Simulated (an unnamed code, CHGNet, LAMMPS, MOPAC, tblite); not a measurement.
Zone-centre TO phonon frequency of rock-salt NaCl: levels of theory against measurement

Reference value: 172 cm⁻¹ (measured, temperature not stated, not corrected to a static lattice, sources range from 164 to 178; as tabulated in arXiv:2311.05107).

```json
[
 {"level (code)": "ionic model joung2008 (rigid ions, set for SPC/E water, LAMMPS)", "value (cm⁻¹)": "225", "cell (Å³/atom)": "23.40"},
 {"level (code)": "GFN1-xTB (tblite)", "value (cm⁻¹)": "155", "cell (Å³/atom)": "19.98"},
 {"level (code)": "PM7 semi-empirical Hartree-Fock (MOPAC) (MOPAC)", "value (cm⁻¹)": "…", "cell (Å³/atom)": "21.94"},
 {"level (code)": "CHGNet 0.3.0 (CHGNet)", "value (cm⁻¹)": "64", "cell (Å³/atom)": "23.10"},
 {"level (code)": "CHGNet-r²SCAN (CHGNet)", "value (cm⁻¹)": "167", "cell (Å³/atom)": "21.80"},
 {"level (code)": "LDA (unnamed code)", "value (cm⁻¹)": "…", "cell (Å³/atom)": "20.39"},
 {"level (code)": "PBE (unnamed code)", "value (cm⁻¹)": "151", "cell (Å³/atom)": "23.10"},
 {"level (code)": "PBEsol (unnamed code)", "value (cm⁻¹)": "…", "cell (Å³/atom)": "21.97"},
 {"level (code)": "r²SCAN (unnamed code)", "value (cm⁻¹)": "174", "cell (Å³/atom)": "22.04"}
]
```

### Question
Some entries are withheld; supply them.

### Answer

- PM7 semi-empirical Hartree-Fock (MOPAC) (MOPAC), value (cm⁻¹): 240
- LDA (unnamed code), value (cm⁻¹): 188
- PBEsol (unnamed code), value (cm⁻¹): 166

Differences against the reference: ionic model joung2008 +31 %, GFN1-xTB -9.9 %, PM7 semi-empirical Hartree-Fock (MOPAC) +40 %, CHGNet 0.3.0 -63 %, CHGNet-r²SCAN -2.9 %, LDA +9.3 %, PBE -12.2 %, PBEsol -3.5 %, r²SCAN +1.2 %.

Leaving aside ionic model joung2008, which can be fitted to such values or carry a doubt: Nearest, and too close to rank with a margin of 4.9 % picked here for doubts on the reference and the settings, and for temperature and zero-point motion: r²SCAN (+1.2 %), CHGNet-r²SCAN (-2.9 %), PBEsol (-3.5 %). CHGNet 0.3.0 (-63 %) lies farthest from it.

The measured value isn't corrected to a static lattice, so vibrations enter the comparison.  GFN1-xTB, PM7 semi-empirical Hartree-Fock (MOPAC): the method was fitted mainly to molecules. GFN1-xTB, PM7 semi-empirical Hartree-Fock (MOPAC): the run uses a supercell at the zone centre in place of a k mesh. Each level is taken at its own relaxed cell. Cutoffs differ between the levels. The unnamed code's density-functional and Hartree–Fock values are scalar-relativistic unless marked +SOC, with PAW data made under PBE.

Empirical potentials (ionic model joung2008) are fitted to chosen data, which need not cover the solid at hand: agreement can be built in, and what lay outside the fit can be far off. Machine-learned potentials (CHGNet 0.3.0, CHGNet-r²SCAN) are trained on DFT data, which may include these solids.

Differences are worked out from the printed values.
